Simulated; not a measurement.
# SiH₄ (singlet): correlated methods under varied settings at distance H1–H2 along a hydrogen transfer = 1.111 Å, part 2 of 2

Gaussian basis; the settings change from run to run. The steps go on from the part before.

### 9 MRCISD+Q(relaxed)(2,9)/6-31G

File in.yaml:

```yaml
crystal:
  periodic: [false, false, false]
  atoms:
    - {symbol: H, position_ang: [-2.720976, 0.054876, 0.000000]}
    - {symbol: H, position_ang: [-1.609976, 0.054876, 0.000000]}
    - {symbol: Si, position_ang: [0.104024, 0.054876, 0.000000]}
    - {symbol: H, position_ang: [0.716204, -0.819409, 1.090012]}
    - {symbol: H, position_ang: [0.716204, -0.819409, -1.090012]}
basis:
  gaussian: {orbitals: 6-31G}
hamiltonian: {pseudopotentials: {relativity: scalar}}
correlation: {method: fic_mrcisd_q_relaxed, electrons: outside_noble_gas, active_space: {window: {electrons: 2, orbitals: 9}, states: [{multiplicity: 1, weights: [1, 0.5, 0.5]}], root: 1}}
```

Run with:

```console
$ dft run in.yaml --threads 1 --pin off --events-out ev --progress --plain --max-ram 2393MiB
```

Output:

```text
Functional definition: HF
  name "HF"
  cite "Fock, Z. Phys. 61, 126 (1930) doi:10.1007/BF01340294"
  parent pbe
  exchange = exact_x
  correlation = 0
451 factors; integrals over basis functions are off by at most 6.9e-8 eV
mean field evaluation 1: about -7933.6084 eV, gradient 7.0e0 eV
mean field evaluation 2: about -7933.6096 eV, gradient 7.0e0 eV
mean field evaluation 4: about -7933.9423 eV, gradient 3.7e-1 eV
mean field evaluation 8: about -7933.9436 eV, gradient 2.0e-6 eV
mean field -7933.94361363 eV, -291.5670499808 hartree, gradient 1.5e-6 eV, S^2 0.000000; 0 other end points of the search recorded, 0 dependent functions left out; unrestricted orbitals would lower it
reference -7933.94361363 eV, -291.5670499808 hartree; 9, 9 occupied and 12, 12 virtual orbitals, 451 factors
state -7934.56866450 eV, -291.5900201766 hartree
state -7931.45490463 eV, -291.4755916118 hartree
state -7929.52376213 eV, -291.4046234339 hartree
contracted CI cycle   1: correlation 0.00000000 eV, 0.0000000000 hartree, residual 9.64e0 eV
contracted CI cycle   2: correlation -2.16100580 eV, -0.0794154983 hartree, residual 2.24e0 eV
contracted CI cycle   3: correlation -2.30088940 eV, -0.0845561258 hartree, residual 7.71e-1 eV
contracted CI cycle   4: correlation -2.31431213 eV, -0.0850494022 hartree, residual 3.05e-1 eV
contracted CI cycle   5: correlation -2.31669830 eV, -0.0851370921 hartree, residual 1.23e-1 eV
contracted CI cycle   6: correlation -2.31714085 eV, -0.0851533556 hartree, residual 4.97e-2 eV
contracted CI cycle   7: correlation -2.31721188 eV, -0.0851559660 hartree, residual 1.76e-2 eV
contracted CI cycle   8: correlation -2.31722153 eV, -0.0851563206 hartree, residual 6.62e-3 eV
contracted CI cycle   9: correlation -2.31722268 eV, -0.0851563628 hartree, residual 2.19e-3 eV
contracted CI cycle  10: correlation -2.31722283 eV, -0.0851563683 hartree, residual 9.35e-4 eV
state -7934.56866450 eV, -291.5900201766 hartree; corrected -7937.07001417 eV, -291.6819430815 hartree
contracted CI cycle   1: correlation 0.00000000 eV, 0.0000000000 hartree, residual 9.78e0 eV
contracted CI cycle   2: correlation -2.35817981 eV, -0.0866615094 hartree, residual 2.74e0 eV
contracted CI cycle   3: correlation -2.35810901 eV, -0.0866589076 hartree, residual 2.70e0 eV
contracted CI cycle   4: correlation -2.35950175 eV, -0.0867100902 hartree, residual 2.92e0 eV
contracted CI cycle   5: correlation -2.59531355 eV, -0.0953760139 hartree, residual 1.56e0 eV
contracted CI cycle   6: correlation -2.44117766 eV, -0.0897116243 hartree, residual 2.48e0 eV
contracted CI cycle   7: correlation -2.57329181 eV, -0.0945667297 hartree, residual 1.20e0 eV
contracted CI cycle   8: correlation -2.62429041 eV, -0.0964408937 hartree, residual 8.75e-1 eV
contracted CI cycle   9: correlation -2.56476499 eV, -0.0942533750 hartree, residual 1.59e0 eV
contracted CI cycle  10: correlation -2.60214589 eV, -0.0956270978 hartree, residual 5.97e-1 eV
contracted CI cycle  11: correlation -2.61346599 eV, -0.0960431038 hartree, residual 9.57e-1 eV
contracted CI cycle  12: correlation -2.59019444 eV, -0.0951878898 hartree, residual 1.14e0 eV
contracted CI cycle  13: correlation -2.61413672 eV, -0.0960677525 hartree, residual 3.25e-1 eV
contracted CI cycle  14: correlation -2.61677456 eV, -0.0961646915 hartree, residual 2.07e-1 eV
contracted CI cycle  15: correlation -2.62127267 eV, -0.0963299939 hartree, residual 1.09e0 eV
contracted CI cycle  16: correlation -2.61684173 eV, -0.0961671597 hartree, residual 2.03e-1 eV
contracted CI cycle  17: correlation -2.61831279 eV, -0.0962212202 hartree, residual 1.72e-1 eV
contracted CI cycle  18: correlation -2.61889488 eV, -0.0962426116 hartree, residual 1.07e-1 eV
contracted CI cycle  19: correlation -2.61846903 eV, -0.0962269620 hartree, residual 1.26e-1 eV
contracted CI cycle  20: correlation -2.61878424 eV, -0.0962385459 hartree, residual 6.00e-2 eV
contracted CI cycle  21: correlation -2.61885459 eV, -0.0962411311 hartree, residual 5.04e-2 eV
contracted CI cycle  22: correlation -2.61879220 eV, -0.0962388384 hartree, residual 7.81e-2 eV
contracted CI cycle  23: correlation -2.61886018 eV, -0.0962413364 hartree, residual 2.67e-2 eV
contracted CI cycle  24: correlation -2.61887222 eV, -0.0962417789 hartree, residual 1.56e-2 eV
contracted CI cycle  25: correlation -2.61890110 eV, -0.0962428403 hartree, residual 6.77e-2 eV
contracted CI cycle  26: correlation -2.61887504 eV, -0.0962418827 hartree, residual 9.66e-3 eV
contracted CI cycle  27: correlation -2.61887616 eV, -0.0962419239 hartree, residual 6.67e-3 eV
contracted CI cycle  28: correlation -2.61887784 eV, -0.0962419855 hartree, residual 8.95e-3 eV
contracted CI cycle  29: correlation -2.61887688 eV, -0.0962419503 hartree, residual 3.63e-3 eV
contracted CI cycle  30: correlation -2.61887707 eV, -0.0962419574 hartree, residual 2.43e-3 eV
contracted CI cycle  31: correlation -2.61887730 eV, -0.0962419656 hartree, residual 2.19e-3 eV
contracted CI cycle  32: correlation -2.61887720 eV, -0.0962419621 hartree, residual 2.23e-3 eV
contracted CI cycle  33: correlation -2.61887725 eV, -0.0962419639 hartree, residual 1.26e-3 eV
contracted CI cycle  34: correlation -2.61887729 eV, -0.0962419653 hartree, residual 7.87e-4 eV
contracted CI cycle  35: correlation -2.61887724 eV, -0.0962419636 hartree, residual 2.52e-3 eV
contracted CI cycle  36: correlation -2.61887729 eV, -0.0962419654 hartree, residual 6.96e-4 eV
contracted CI cycle  37: correlation -2.61887730 eV, -0.0962419657 hartree, residual 4.09e-4 eV
contracted CI cycle  38: correlation -2.61887731 eV, -0.0962419660 hartree, residual 7.73e-4 eV
contracted CI cycle  39: correlation -2.61887730 eV, -0.0962419657 hartree, residual 2.93e-4 eV
state -7931.45490463 eV, -291.4755916118 hartree; corrected -7934.37048961 eV, -291.5827373836 hartree
contracted CI cycle   1: correlation 0.00000000 eV, 0.0000000000 hartree, residual 9.80e0 eV
contracted CI cycle   2: correlation -2.52404746 eV, -0.0927570333 hartree, residual 2.80e0 eV
contracted CI cycle   3: correlation -2.80918064 eV, -0.1032354845 hartree, residual 1.94e0 eV
contracted CI cycle   4: correlation -2.92346647 eV, -0.1074354112 hartree, residual 1.25e0 eV
contracted CI cycle   5: correlation -3.04423359 eV, -0.1118735210 hartree, residual 1.58e0 eV
contracted CI cycle   6: correlation -2.98476910 eV, -0.1096882412 hartree, residual 2.89e0 eV
contracted CI cycle   7: correlation -2.99621223 eV, -0.1101087687 hartree, residual 3.81e0 eV
contracted CI cycle   8: correlation -2.77934853 eV, -0.1021391745 hartree, residual 2.61e0 eV
contracted CI cycle   9: correlation -2.79152589 eV, -0.1025866841 hartree, residual 1.79e0 eV
contracted CI cycle  10: correlation -2.77462705 eV, -0.1019656632 hartree, residual 1.04e0 eV
contracted CI cycle  11: correlation -2.78784784 eV, -0.1024515183 hartree, residual 9.39e-1 eV
contracted CI cycle  12: correlation -2.81347206 eV, -0.1033931911 hartree, residual 1.25e0 eV
contracted CI cycle  13: correlation -2.82551618 eV, -0.1038358044 hartree, residual 1.24e0 eV
contracted CI cycle  14: correlation -2.82074231 eV, -0.1036603678 hartree, residual 7.51e-1 eV
contracted CI cycle  15: correlation -2.65740892 eV, -0.0976579766 hartree, residual 2.99e0 eV
contracted CI cycle  16: correlation -2.78331507 eV, -0.1022849422 hartree, residual 5.81e-1 eV
contracted CI cycle  17: correlation -2.78473704 eV, -0.1023371986 hartree, residual 4.09e-1 eV
contracted CI cycle  18: correlation -2.78418499 eV, -0.1023169111 hartree, residual 5.20e-1 eV
contracted CI cycle  19: correlation -2.79125479 eV, -0.1025767216 hartree, residual 2.14e-1 eV
contracted CI cycle  20: correlation -2.79493441 eV, -0.1027119449 hartree, residual 2.74e-1 eV
contracted CI cycle  21: correlation -2.81214505 eV, -0.1033444245 hartree, residual 8.65e-1 eV
contracted CI cycle  22: correlation -2.78673225 eV, -0.1024105213 hartree, residual 4.76e-1 eV
contracted CI cycle  23: correlation -2.79150705 eV, -0.1025859920 hartree, residual 1.44e-1 eV
contracted CI cycle  24: correlation -2.79150730 eV, -0.1025860013 hartree, residual 1.49e-1 eV
contracted CI cycle  25: correlation -2.79142173 eV, -0.1025828566 hartree, residual 8.44e-2 eV
contracted CI cycle  26: correlation -2.79163338 eV, -0.1025906346 hartree, residual 5.53e-2 eV
contracted CI cycle  27: correlation -2.79174746 eV, -0.1025948268 hartree, residual 3.88e-2 eV
contracted CI cycle  28: correlation -2.77894891 eV, -0.1021244888 hartree, residual 2.51e0 eV
contracted CI cycle  29: correlation -2.79143495 eV, -0.1025833423 hartree, residual 8.69e-2 eV
contracted CI cycle  30: correlation -2.79166090 eV, -0.1025916456 hartree, residual 4.26e-2 eV
contracted CI cycle  31: correlation -2.79156815 eV, -0.1025882372 hartree, residual 7.40e-2 eV
contracted CI cycle  32: correlation -2.79162024 eV, -0.1025901515 hartree, residual 2.54e-2 eV
contracted CI cycle  33: correlation -2.79167198 eV, -0.1025920530 hartree, residual 3.13e-2 eV
contracted CI cycle  34: correlation -2.79183238 eV, -0.1025979476 hartree, residual 1.12e-1 eV
contracted CI cycle  35: correlation -2.79160075 eV, -0.1025894355 hartree, residual 4.54e-2 eV
contracted CI cycle  36: correlation -2.79160986 eV, -0.1025897703 hartree, residual 2.65e-2 eV
contracted CI cycle  37: correlation -2.79159878 eV, -0.1025893629 hartree, residual 1.49e-2 eV
contracted CI cycle  38: correlation -2.79160713 eV, -0.1025896697 hartree, residual 1.11e-2 eV
contracted CI cycle  39: correlation -2.79161128 eV, -0.1025898224 hartree, residual 4.39e-3 eV
contracted CI cycle  40: correlation -2.79161369 eV, -0.1025899108 hartree, residual 1.04e-2 eV
contracted CI cycle  41: correlation -2.79160786 eV, -0.1025896967 hartree, residual 1.03e-2 eV
contracted CI cycle  42: correlation -2.79160032 eV, -0.1025894195 hartree, residual 2.69e-2 eV
contracted CI cycle  43: correlation -2.79160565 eV, -0.1025896154 hartree, residual 8.44e-3 eV
contracted CI cycle  44: correlation -2.79160728 eV, -0.1025896755 hartree, residual 3.58e-3 eV
contracted CI cycle  45: correlation -2.79160769 eV, -0.1025896906 hartree, residual 1.57e-3 eV
contracted CI cycle  46: correlation -2.79160801 eV, -0.1025897020 hartree, residual 4.34e-3 eV
contracted CI cycle  47: correlation -2.79160894 eV, -0.1025897364 hartree, residual 1.02e-2 eV
contracted CI cycle  48: correlation -2.79160876 eV, -0.1025897296 hartree, residual 7.40e-3 eV
contracted CI cycle  49: correlation -2.79160705 eV, -0.1025896669 hartree, residual 5.38e-3 eV
contracted CI cycle  50: correlation -2.79160751 eV, -0.1025896837 hartree, residual 1.30e-3 eV
contracted CI cycle  51: correlation -2.79160756 eV, -0.1025896855 hartree, residual 7.59e-4 eV
contracted CI cycle  52: correlation -2.79160763 eV, -0.1025896881 hartree, residual 1.66e-3 eV
contracted CI cycle  53: correlation -2.79160759 eV, -0.1025896866 hartree, residual 1.03e-3 eV
contracted CI cycle  54: correlation -2.79160760 eV, -0.1025896872 hartree, residual 8.08e-4 eV
contracted CI cycle  55: correlation -2.79160705 eV, -0.1025896670 hartree, residual 9.87e-3 eV
contracted CI cycle  56: correlation -2.79160755 eV, -0.1025896853 hartree, residual 5.91e-4 eV
state -7929.52376213 eV, -291.4046234339 hartree; corrected -7932.70840656 eV, -291.5216569584 hartree
Total energy: -7934.37048961 eV, -291.5827373836 hartree
Relativity: scalar
```

It took 13 s on 1 thread of Intel Xeon 6975P-C, shared host; peak memory 0.33 GiB.

From the report: 65 determinants; active occupations (of the averaged states) 1.22, 0.72, 0.04, 0.01, 0.01, 0.00, 0.00, 0.00, 0.00.

### 10 All runs side by side

Where basis and cores are those of an earlier FCI/6-31G run (-7922.2003 eV), and the state is the same kind, the miss against it is given.

| level | correlated | functions | energy (eV) | from FCI (meV) | time |
| --- | --- | --- | --- | --- | --- |
| CASCI(6,6)/6-31G |  | 21 | -7919.8872 | 2313.1 | 0.15 s |
| MP2 on RHF/6-31G | all | 21 | -7921.2085 |  | 0.09 s |
| CCSDT/cc-pVDZ (on PBE orbitals) | outside noble gas | 38 | -7925.3913 |  | 0.87 s |
| CCSD on RHF/6-31G | outside noble gas | 21 | -7922.1161 | 84.2 | 0.18 s |
| BCCD on RHF/6-31++G** | outside noble gas | 47 | -7924.5584 |  | 0.45 s |
| BCCD(T) on UHF/def2-SVP | all | 38 | -7923.0697 |  | 2.2 s |
| NEVPT4(SD)(4,7)/6-31G (excited root 3 of an average, beside a point charge) | all | 21 | -7917.4172 |  | 2 s |
| MRCISD+Q(relaxed)(2,9)/6-31G (excited root 1 of an average, relativity set) | outside noble gas | 21 | -7934.3705 |  | 13 s |

### 11 What came out

This closing draws on all 2 parts.

```
quantity                                                                              value
    runs                                                                                  8
quickest                                                           MP2 on RHF/6-31G, 0.09 s
 slowest  MRCISD+Q(relaxed)(2,9)/6-31G (excited root 1 of an average, relativity set), 13 s
```

In words: Total energies in different bases, with other cores or another treatment of relativity can't be set against each other. MRCISD+Q(relaxed)(2,9)/6-31G (excited root 1 of an average, relativity set) took 144 times as long as MP2 on RHF/6-31G; the jobs differ in more than the method. Hartree-Fock, CASSCF and CASCI lack dynamic correlation by design.
